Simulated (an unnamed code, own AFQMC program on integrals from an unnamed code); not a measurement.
# BSiH (singlet): AFQMC on the coupled-cluster ladder at distance Si1–B2 = 2.595 Å, 6-31G

Aim: compute BSiH (singlet) with auxiliary-field quantum Monte Carlo on the same integrals as coupled cluster, and set the energies side by side.

The runs use the unnamed code, Gaussian basis, and an in-house AFQMC program on its integrals; all values are calculated; 6-31G, frozen cores.

Plan: Full CI; PBE (unrestricted); CCSD(T) on RHF; r2SCAN (unrestricted); PBE0 (unrestricted); B3LYP (unrestricted); Full CI; CCSDT(Q) on RHF; wB97M-V (unrestricted); B2PLYP (unrestricted); CCSDTQ on RHF; Phaseless AFQMC, CISD trial on RHF; Phaseless AFQMC, first-order trial on RHF; Free-projection AFQMC, CISD trial on RHF; UHF; CCSD(T) on UHF; Full CI in the symmetry of the determinant; CCSDT(Q) on UHF; CCSDTQ on UHF; Phaseless AFQMC, CISD trial on UHF.

9 further runs of the same task are left out: 9 that didn't finish.

### Step 1. What is computed

The geometry derives from a PBE0/def2-TZVP stationary point (not a proven minimum). One bond is set to the value named and the two fragments are kept rigid.

3 atoms, charge 0, spin multiplicity 1.

Atoms are counted from 1 here; the program's logs count them from 0.

Bond lengths: B2–H3 1.186 Å.

### Step 2. Full CI

in.yaml

```yaml
crystal:
  periodic: [false, false, false]
  atoms:
    - {symbol: Si, position_ang: [0.000000, 0.000000, 2.125322]}
    - {symbol: B, position_ang: [0.000000, 0.000000, -0.469678]}
    - {symbol: H, position_ang: [0.000000, 0.000000, -1.655644]}
basis:
  gaussian: {orbitals: 6-31G}
correlation: {method: fci, electrons: outside_noble_gas}
```

Command:

```sh
> dft run in.yaml --threads 1 --pin off --events-out ev --progress --plain --max-ram 16896MiB --backend cuda --devices 0, --max-vram 18GiB
```

Log:

```text
Functional definition: HF
  name "HF"
  cite "Fock, Z. Phys. 61, 126 (1930) doi:10.1007/BF01340294"
  parent pbe
  exchange = exact_x
  correlation = 0
491 factors; integrals over basis functions are off by at most 1.1e-7 eV
mean field evaluation 1: about -8541.7883 eV, gradient 1.0e1 eV
mean field evaluation 2: about -8541.7876 eV, gradient 1.0e1 eV
mean field evaluation 4: about -8542.4727 eV, gradient 2.0e0 eV
mean field evaluation 8: about -8542.5080 eV, gradient 7.2e-3 eV
mean field evaluation 16: about -8537.6468 eV, gradient 1.7e1 eV
mean field evaluation 32: about -8537.6468 eV, gradient 1.7e1 eV
mean field -8542.50798261 eV, -313.9313780410 hartree, gradient 1.0e-6 eV, S^2 0.000000; 4 other end points of the search recorded, 0 dependent functions left out; unrestricted orbitals would lower it
6 core orbitals not correlated: weight in the atoms' cores, before any rotation towards them, 1.000 or more for the frozen orbitals, at most 0.000 for the correlated occupied ones
reference -8542.50798261 eV, -313.9313780410 hartree; 4, 4 occupied and 14, 14 virtual orbitals, 491 factors
state -8546.31406914 eV, -314.0712491411 hartree
Total energy: -8546.31406914 eV, -314.0712491411 hartree
```

Wall time 12 s (1 × NVIDIA H100 80GB HBM3 with 1 thread of AMD EPYC 7R13 (Zen 3), shared host); peak host memory 1.5 GiB.

From the report: 2,341,648 determinants, symmetry A1.

### Step 3. PBE (unrestricted)

Edit in.yaml of step 2 so:

```diff
@@ -8,2 +8,4 @@
   gaussian: {orbitals: 6-31G}
-correlation: {method: fci, electrons: outside_noble_gas}
+magnetization: {spin_polarized: true, initial_magnetization: 0}
+hamiltonian: {xc: {name: PBE}}
+output: {orbitals: {seedname: orbitals}}
```

Command:

```sh
> dft run in.yaml --threads 1 --pin off --events-out ev --progress --plain --max-ram 5632MiB --backend cpu
```

Log (excerpt; [...] marks lines left out):

```text
Functional definition: PBE
  name "PBE"
  cite "Perdew, Burke & Ernzerhof, Phys. Rev. Lett. 77, 3865 (1996) doi:10.1103/PhysRevLett.77.3865"
  parent pbe
[...]
298 factors; integrals over basis functions are off by at most 2.6e-4 eV
[...]
mean field -8558.21232641 eV, -314.5085020308 hartree, gradient 1.9e-5 eV, S^2 1.000000; 12 other end points of the search recorded, 0 dependent functions left out
reference -8558.21235304 eV, -314.5085030095 hartree; 10, 10 occupied and 14, 14 virtual orbitals, 298 factors
Total energy: -8558.21235304 eV, -314.5085030095 hartree
```

Run time: 2.9 s. Hardware: 1 thread of AMD EPYC 7R13 (Zen 3), shared host; peak memory 1.5 GiB.

From the report: ⟨S²⟩ of the determinant 1.000 (pure singlet: 0.00). The determinant is far from a pure spin state, so its energy mixes those of several spin states (harmless only where they are near-degenerate, as at dissociation).

### Step 4. CCSD(T) on RHF

Edit in.yaml of step 3 so:

```diff
@@ -8,4 +8,3 @@
   gaussian: {orbitals: 6-31G}
-magnetization: {spin_polarized: true, initial_magnetization: 0}
-hamiltonian: {xc: {name: PBE}}
-output: {orbitals: {seedname: orbitals}}
+magnetization: {spin_polarized: false}
+correlation: {method: ccsd_t, electrons: outside_noble_gas, hamiltonian_folder: ham}
```

Command:

```sh
> dft run in.yaml --threads 1 --pin off --events-out ev --progress --plain --max-ram 16896MiB --backend cuda --devices 0, --max-vram 18GiB
```

Log (excerpt; [...] marks lines left out):

```text
Functional definition: HF
  name "HF"
  cite "Fock, Z. Phys. 61, 126 (1930) doi:10.1007/BF01340294"
  parent pbe
[...]
298 factors; integrals over basis functions are off by at most 2.6e-4 eV
[...]
mean field -8542.50797574 eV, -313.9313777886 hartree, gradient 9.7e-7 eV, S^2 0.000000; 4 other end points of the search recorded, 0 dependent functions left out; unrestricted orbitals would lower it
6 core orbitals not correlated: weight in the atoms' cores, before any rotation towards them, 1.000 or more for the frozen orbitals, at most 0.000 for the correlated occupied ones
reference -8542.50797574 eV, -313.9313777886 hartree; 4, 4 occupied and 14, 14 virtual orbitals, 298 factors
second order -2.28978465 eV of doubles, -0.00000000 eV of singles
cycle   1  -2.77177127 eV  change   -4.8e-1 eV  update   1.5e-1
[...]
cycle  16  -3.46132619 eV  change    4.0e-6 eV  update   7.3e-6
perturbative correction -0.24937604 eV, -0.0091644004 hartree
Total energy: -8546.21867797 eV, -314.0677435804 hartree
```

Run time: 3.3 s. Hardware: 1 × NVIDIA H100 80GB HBM3 with 1 thread of AMD EPYC 7R13 (Zen 3), shared host; peak host memory 1.5 GiB.

From the report: correlation -3.7107 eV; T1 0.113; largest double amplitude 0.27.

This run also writes the integrals to the folder ham.

### Step 5. r2SCAN (unrestricted)

Edit in.yaml of step 4 so:

```diff
@@ -8,3 +8,3 @@
   gaussian: {orbitals: 6-31G}
-magnetization: {spin_polarized: false}
-correlation: {method: ccsd_t, electrons: outside_noble_gas, hamiltonian_folder: ham}
+magnetization: {spin_polarized: true, initial_magnetization: 0}
+hamiltonian: {xc: {name: r2SCAN}}
```

Command:

```sh
> dft run in.yaml --threads 1 --pin off --events-out ev --progress --plain --max-ram 5632MiB --backend cpu
```

Log (excerpt; [...] marks lines left out):

```text
Functional definition: r2SCAN
  name "r2SCAN"
  cite "Furness, Kaplan, Ning, Perdew & Sun, J. Phys. Chem. Lett. 11, 8208 (2020) doi:10.1021/acs.jpclett.0c02405"
  cite "Furness, Kaplan, Ning, Perdew & Sun, J. Phys. Chem. Lett. 11, 9248 (2020) doi:10.1021/acs.jpclett.0c03077"
  parent r2scan
[...]
298 factors; integrals over basis functions are off by at most 2.6e-4 eV
[...]
mean field -8561.98418718 eV, -314.6471153574 hartree, gradient 8.6e-6 eV, S^2 1.000002; 11 other end points of the search recorded, 0 dependent functions left out
reference -8561.98419600 eV, -314.6471156817 hartree; 10, 10 occupied and 14, 14 virtual orbitals, 298 factors
Total energy: -8561.98419600 eV, -314.6471156817 hartree
```

Run time: 6 s. Hardware: 1 thread of AMD EPYC 7R13 (Zen 3), shared host; peak memory 1.5 GiB.

From the report: ⟨S²⟩ of the determinant 1.000 (pure singlet: 0.00). The determinant is far from a pure spin state, so its energy mixes those of several spin states (harmless only where they are near-degenerate, as at dissociation).

### Step 6. PBE0 (unrestricted)

Edit in.yaml of step 5 so:

```diff
@@ -9,2 +9,3 @@
 magnetization: {spin_polarized: true, initial_magnetization: 0}
-hamiltonian: {xc: {name: r2SCAN}}
+hamiltonian: {xc: {name: PBE0}}
+output: {orbitals: {seedname: orbitals}}
```

The command is unchanged.

Log (excerpt; [...] marks lines left out):

```text
Functional definition: PBE0
  name "PBE0"
  cite "Adamo & Barone, J. Chem. Phys. 110, 6158 (1999) doi:10.1063/1.478522"
  cite "Perdew, Burke & Ernzerhof, Phys. Rev. Lett. 77, 3865 (1996) doi:10.1103/PhysRevLett.77.3865"
  parent pbe
[...]
298 factors; integrals over basis functions are off by at most 2.6e-4 eV
[...]
mean field -8558.79951675 eV, -314.5300808780 hartree, gradient 5.1e-6 eV, S^2 1.000000; 8 other end points of the search recorded, 0 dependent functions left out
reference -8558.79953724 eV, -314.5300816310 hartree; 10, 10 occupied and 14, 14 virtual orbitals, 298 factors
Total energy: -8558.79953724 eV, -314.5300816310 hartree
```

Wall time 2.5 s (1 thread of AMD EPYC 7R13 (Zen 3), shared host); peak memory 1.5 GiB.

From the report: ⟨S²⟩ of the determinant 1.000 (pure singlet: 0.00). The determinant is far from a pure spin state, so its energy mixes those of several spin states (harmless only where they are near-degenerate, as at dissociation).

### Step 7. B3LYP (unrestricted)

Edit in.yaml of step 6 so:

```diff
@@ -9,3 +9,2 @@
 magnetization: {spin_polarized: true, initial_magnetization: 0}
-hamiltonian: {xc: {name: PBE0}}
-output: {orbitals: {seedname: orbitals}}
+hamiltonian: {xc: {name: B3LYP}}
```

Same command.

Log (excerpt; [...] marks lines left out):

```text
Functional definition: B3LYP
  name "B3LYP"
  cite "Stephens, Devlin, Chabalowski & Frisch, J. Phys. Chem. 98, 11623 (1994) doi:10.1021/j100096a001"
  cite "Becke, Phys. Rev. A 38, 3098 (1988) doi:10.1103/PhysRevA.38.3098"
  cite "Lee, Yang & Parr, Phys. Rev. B 37, 785 (1988) doi:10.1103/PhysRevB.37.785"
  cite "Vosko, Wilk & Nusair, Can. J. Phys. 58, 1200 (1980) doi:10.1139/p80-159"
[...]
298 factors; integrals over basis functions are off by at most 2.6e-4 eV
[...]
mean field -8563.98799410 eV, -314.7207539038 hartree, gradient 3.8e-6 eV, S^2 1.000000; 9 other end points of the search recorded, 0 dependent functions left out
reference -8563.98818374 eV, -314.7207608726 hartree; 10, 10 occupied and 14, 14 virtual orbitals, 298 factors
Total energy: -8563.98818374 eV, -314.7207608726 hartree
```

It took 2 s on 1 thread of AMD EPYC 7R13 (Zen 3), shared host; peak memory 1.5 GiB.

From the report: ⟨S²⟩ of the determinant 1.000 (pure singlet: 0.00). The determinant is far from a pure spin state, so its energy mixes those of several spin states (harmless only where they are near-degenerate, as at dissociation).

### Step 8. Full CI

in.yaml

```yaml
hamiltonian:
  integrals:
    folder: ../ham
correlation: {method: fci}
```

Command:

```sh
> dft run in.yaml --threads 1 --pin off --events-out ev --progress --plain --max-ram 16896MiB --backend cuda --devices 0, --max-vram 18GiB
```

Log:

```text
Functional definition: HF
  name "HF"
  cite "Fock, Z. Phys. 61, 126 (1930) doi:10.1007/BF01340294"
  parent pbe
  exchange = exact_x
  correlation = 0
reference -8542.50797574 eV, -313.9313777886 hartree; 4, 4 occupied and 14, 14 virtual orbitals, 298 factors
state -8546.31406095 eV, -314.0712488403 hartree
Total energy: -8546.31406095 eV, -314.0712488403 hartree
```

Run time: 13 s. Hardware: 1 × NVIDIA H100 80GB HBM3 with 1 thread of AMD EPYC 7R13 (Zen 3), shared host; peak host memory 1.5 GiB.

From the report: 2,341,648 determinants.

### Step 9. CCSDT(Q) on RHF

in.yaml

```yaml
crystal:
  periodic: [false, false, false]
  atoms:
    - {symbol: Si, position_ang: [0.000000, 0.000000, 2.125322]}
    - {symbol: B, position_ang: [0.000000, 0.000000, -0.469678]}
    - {symbol: H, position_ang: [0.000000, 0.000000, -1.655644]}
basis:
  gaussian: {orbitals: 6-31G}
magnetization: {spin_polarized: false}
correlation: {method: ccsdt_q, electrons: outside_noble_gas}
```

Launched as before.

Log (excerpt; [...] marks lines left out):

```text
Functional definition: HF
  name "HF"
  cite "Fock, Z. Phys. 61, 126 (1930) doi:10.1007/BF01340294"
  parent pbe
[...]
491 factors; integrals over basis functions are off by at most 1.1e-7 eV
[...]
mean field -8542.50798261 eV, -313.9313780410 hartree, gradient 1.0e-6 eV, S^2 0.000000; 4 other end points of the search recorded, 0 dependent functions left out; unrestricted orbitals would lower it
6 core orbitals not correlated: weight in the atoms' cores, before any rotation towards them, 1.000 or more for the frozen orbitals, at most 0.000 for the correlated occupied ones
reference -8542.50798261 eV, -313.9313780410 hartree; 4, 4 occupied and 14, 14 virtual orbitals, 491 factors
second order -2.28982065 eV of doubles, -0.00000000 eV of singles
cycle   1  -2.77177529 eV  change   -4.8e-1 eV  update   1.6e-1
[...]
cycle  35  -3.73117162 eV  change    2.1e-7 eV  update   3.3e-7
perturbative correction -0.04844283 eV, -0.0017802412 hartree
Total energy: -8546.28759706 eV, -314.0702763102 hartree
```

It took 4 s on 1 × NVIDIA H100 80GB HBM3 with 1 thread of AMD EPYC 7R13 (Zen 3), shared host; peak host memory 1.5 GiB.

From the report: correlation -3.7796 eV; T1 0.112; largest double amplitude 0.35.

### Step 10. wB97M-V (unrestricted)

Edit in.yaml of step 9 so:

```diff
@@ -8,3 +8,4 @@
   gaussian: {orbitals: 6-31G}
-magnetization: {spin_polarized: false}
-correlation: {method: ccsdt_q, electrons: outside_noble_gas}
+magnetization: {spin_polarized: true, initial_magnetization: 0}
+hamiltonian: {xc: {name: wB97M-V}}
+output: {orbitals: {seedname: orbitals}}
```

Command:

```sh
> dft run in.yaml --threads 1 --pin off --events-out ev --progress --plain --max-ram 5632MiB --backend cpu
```

Log (excerpt; [...] marks lines left out):

```text
Functional definition: wB97M-V
  name "wB97M-V"
  cite "Mardirossian & Head-Gordon, J. Chem. Phys. 144, 214110 (2016) doi:10.1063/1.4952647"
  cite "Becke, J. Chem. Phys. 107, 8554 (1997) doi:10.1063/1.475007"
  cite "Vydrov & Van Voorhis, J. Chem. Phys. 133, 244103 (2010) doi:10.1063/1.3521275"
  # Of w^i u^j: cxij and so on, Table III.
[...]
  gx(w, u) = 1 - cx + cx01*u + cx10*w
  gss(w, u) = css00 + css04*u^4 + css10*w + css20*w^2 + css43*w^4*u^3
  gos(w, u) = cos00 + cos10*w + (cos20 + cos21*u)*w^2 + (cos60 + cos61*u)*w^6
[...]
      + integral(e_c_pw_mod_opposite_spin*gos(b97_w_opposite, b97_u_opposite)) + vv10(b, c)
298 factors; integrals over basis functions are off by at most 2.6e-4 eV
116 factors; integrals over basis functions are off by at most 9.1e-6 eV
[...]
mean field -8562.04239742 eV, -314.6492545444 hartree, gradient 3.3e-6 eV, S^2 1.000000; 8 other end points of the search recorded, 0 dependent functions left out
reference -8562.04242637 eV, -314.6492556084 hartree; 10, 10 occupied and 14, 14 virtual orbitals, 298 factors
Total energy: -8562.04242637 eV, -314.6492556084 hartree
```

It took 8.5 s on 1 thread of AMD EPYC 7R13 (Zen 3), shared host; peak memory 1.5 GiB.

From the report: ⟨S²⟩ of the determinant 1.000 (pure singlet: 0.00). The determinant is far from a pure spin state, so its energy mixes those of several spin states (harmless only where they are near-degenerate, as at dissociation).

### Step 11. B2PLYP (unrestricted)

Edit in.yaml of step 10 so:

```diff
@@ -9,3 +9,3 @@
 magnetization: {spin_polarized: true, initial_magnetization: 0}
-hamiltonian: {xc: {name: wB97M-V}}
-output: {orbitals: {seedname: orbitals}}
+hamiltonian: {xc: {name: B2PLYP}}
+correlation: {electrons: outside_noble_gas}
```

Launched as before.

Log (excerpt; [...] marks lines left out):

```text
Functional definition: B2PLYP
  name "B2PLYP"
  cite "Grimme, J. Chem. Phys. 124, 034108 (2006) doi:10.1063/1.2148954"
  cite "Becke, Phys. Rev. A 38, 3098 (1988) doi:10.1103/PhysRevA.38.3098"
  cite "Lee, Yang & Parr, Phys. Rev. B 37, 785 (1988) doi:10.1103/PhysRevB.37.785"
[...]
298 factors; integrals over basis functions are off by at most 2.6e-4 eV
[...]
mean field -8557.52744631 eV, -314.4833331516 hartree, gradient 1.7e-6 eV, S^2 1.000898; 12 other end points of the search recorded, 0 dependent functions left out
6 core orbitals not correlated: weight in the atoms' cores, before any rotation towards them, 1.000 or more for the frozen orbitals, at most 0.000 for the correlated occupied ones
reference -8557.52756947 eV, -314.4833376775 hartree; 4, 4 occupied and 14, 14 virtual orbitals, 298 factors
second order -3.17688652 eV of doubles, -0.00000000 eV of singles
Total energy: -8558.38532883 eV, -314.5148597527 hartree
```

Wall time 2.7 s (1 thread of AMD EPYC 7R13 (Zen 3), shared host); peak memory 1.5 GiB.

From the report: ⟨S²⟩ of the determinant 1.001 (pure singlet: 0.00). The determinant is far from a pure spin state, so its energy mixes those of several spin states (harmless only where they are near-degenerate, as at dissociation).

### Step 12. CCSDTQ on RHF

Edit in.yaml of step 11 so:

```diff
@@ -8,4 +8,3 @@
   gaussian: {orbitals: 6-31G}
-magnetization: {spin_polarized: true, initial_magnetization: 0}
-hamiltonian: {xc: {name: B2PLYP}}
-correlation: {electrons: outside_noble_gas}
+magnetization: {spin_polarized: false}
+correlation: {method: ccsdtq, electrons: outside_noble_gas}
```

Command:

```sh
> dft run in.yaml --threads 1 --pin off --events-out ev --progress --plain --max-ram 16896MiB --backend cuda --devices 0, --max-vram 18GiB
```

Log (excerpt; [...] marks lines left out):

```text
Functional definition: HF
  name "HF"
  cite "Fock, Z. Phys. 61, 126 (1930) doi:10.1007/BF01340294"
  parent pbe
[...]
491 factors; integrals over basis functions are off by at most 1.1e-7 eV
[...]
mean field -8542.50798261 eV, -313.9313780410 hartree, gradient 1.0e-6 eV, S^2 0.000000; 4 other end points of the search recorded, 0 dependent functions left out; unrestricted orbitals would lower it
6 core orbitals not correlated: weight in the atoms' cores, before any rotation towards them, 1.000 or more for the frozen orbitals, at most 0.000 for the correlated occupied ones
reference -8542.50798261 eV, -313.9313780410 hartree; 4, 4 occupied and 14, 14 virtual orbitals, 491 factors
second order -2.28982065 eV of doubles, -0.00000000 eV of singles
cycle   1  -2.77177557 eV  change   -4.8e-1 eV  update   1.6e-1
[...]
cycle  40  -3.79817159 eV  change   -3.2e-7 eV  update   8.3e-7
WARN: these amplitudes may be one of several solutions (largest doubles amplitude 0.95, level shift 0.00 eV)
Total energy: -8546.30615420 eV, -314.0709582725 hartree
```

It took 4.9 s on 1 × NVIDIA H100 80GB HBM3 with 1 thread of AMD EPYC 7R13 (Zen 3), shared host; peak host memory 1.5 GiB.

From the report: correlation -3.7982 eV; T1 0.107; largest double amplitude 0.95. The report flags that the cluster equations may have other roots.

### Step 13. Phaseless AFQMC, CISD trial on RHF

It reads the integrals that the CCSD(T) run on this determinant wrote.

Command:

```sh
> afqmc ham --method phaseless --trial cisd --walkers 4000 --populations 20 --least-time 60 --time-step 0.005 --steps-per-block 50 --equilibration-blocks 40 --max-blocks 4000 --target-error 0.00034 --factor-cut 1e-05 --seed 9108 --release-times 0.24,0.51,0.99,1.62,2.4 --release-step 0.03 --release-every 3 --taylor-order 6
```

Log:

```text
orbitals 18  electrons 4 4  factors 100 of 298
reference energy -313.93137779 Eh
CCSD correlation -0.12720141 Eh in 16 cycles, weight of the determinant in the CISD state 0.7002
energy of the start -314.058563 Eh
 block  time / (1/Eh)  mean weight  energy / Eh
     1     0.250  0.9999  -314.057711
     2     0.500  1.0002  -314.057992
     3     0.750  1.0000  -314.058475
     4     1.000  0.9999  -314.059219
     5     1.250  0.9998  -314.060021
     6     1.500  1.0000  -314.060992
     7     1.750  0.9999  -314.061683
     8     2.000  0.9999  -314.062354
     9     2.250  1.0000  -314.062852
    10     2.500  1.0000  -314.063257
    11     2.750  0.9999  -314.063738
    13     3.250  1.0000  -314.064489
    15     3.750  0.9999  -314.064735
    17     4.250  1.0001  -314.065036
    19     4.750  1.0001  -314.065019
    21     5.250  1.0001  -314.066425
    23     5.750  1.0000  -314.066570
    25     6.250  0.9999  -314.066700
    27     6.750  0.9998  -314.065755
    29     7.250  0.9999  -314.066602
    31     7.750  1.0001  -314.066554
    33     8.250  0.9999  -314.065948
    35     8.750  1.0000  -314.065942
    37     9.250  1.0000  -314.066201
    39     9.750  0.9999  -314.065839
    41    10.250  1.0001  -314.066189
    43    10.750  1.0002  -314.066154
    45    11.250  1.0000  -314.066233
    47    11.750  1.0001  -314.067607
    49    12.250  1.0000  -314.066930
    51    12.750  0.9999  -314.067956
    53    13.250  1.0002  -314.067009
    55    13.750  0.9998  -314.066284
    57    14.250  1.0002  -314.068334
    59    14.750  1.0001  -314.068049
    61    15.250  1.0001  -314.066745
    63    15.750  1.0001  -314.067260
    65    16.250  1.0002  -314.067531
    67    16.750  0.9998  -314.065393
    69    17.250  0.9999  -314.067587
    71    17.750  1.0001  -314.066193
    73    18.250  1.0000  -314.066159
    75    18.750  0.9998  -314.067652
    77    19.250  1.0000  -314.066781
    79    19.750  0.9999  -314.065336
    81    20.250  1.0000  -314.068730
    83    20.750  1.0000  -314.067328
    85    21.250  1.0001  -314.066634
    87    21.750  1.0000  -314.065683
    89    22.250  1.0000  -314.067441
error from the spread of 20 populations
released: time / (1/Eh)  energy / Eh  error  mean overlap
  0.24  -314.066925  0.000186  1.0011
  0.51  -314.067178  0.000180  1.0002
  0.99  -314.067588  0.000218  0.9982
  1.62  -314.067779  0.000219  1.0010
  2.40  -314.068073  0.000219  1.0045
energy -314.066888 +/- 0.000224 Eh
```

Energy -8546.1954 ± 0.0061 eV. Caveats: constraint bias not in the error.

(Part 1 of 2 ends here.)
